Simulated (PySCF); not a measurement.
# Working out the ionisation energy of N

N [He] 2s2 2p3 (4S) → N⁺ [He] 2s2 2p2 (3P). Computed with PySCF 2.14 in dyall-acv3z (15s9p4d2f, 76 functions), with the spin-free X2C one-electron Hamiltonian (Gaussian nucleus). Frozen: nothing; the 5 highest virtual orbitals dropped. Energies in hartree (1 hartree = 27.21139 eV):

| part | N (lower) | N⁺ (upper) |
| --- | --- | --- |
| UHF | -54.433783 | -53.923365 |
| CCSD correlation | -0.167479 | -0.146564 |
| (T) | -0.002869 | -0.001954 |

Task: What does Hartree-Fock give?

Result: (-53.923365) − (-54.433783) = 0.510418 hartree = 13.889 eV.

Task: What do CCSD and CCSD(T) give?

Result: The CCSD correlation energies differ by 0.020915 hartree = 0.569 eV and the triples by 0.000915 hartree = 0.025 eV, so CCSD gives 14.458 eV and CCSD(T) 14.483 eV.

Measured between the centres of the two terms (NIST): 14.545 eV, so CCSD(T) (valence and next inner shell) is off by -0.062 eV.

What remains against the reference includes basis incompleteness and higher excitations.

Timing: of two of the runs behind this (PySCF), the shorter took 11 s of wall time and the longer 12 s, on one thread of Arm Neoverse V2. The hosts were shared with other jobs. Work shared with other runs, such as the integrals, isn't counted.
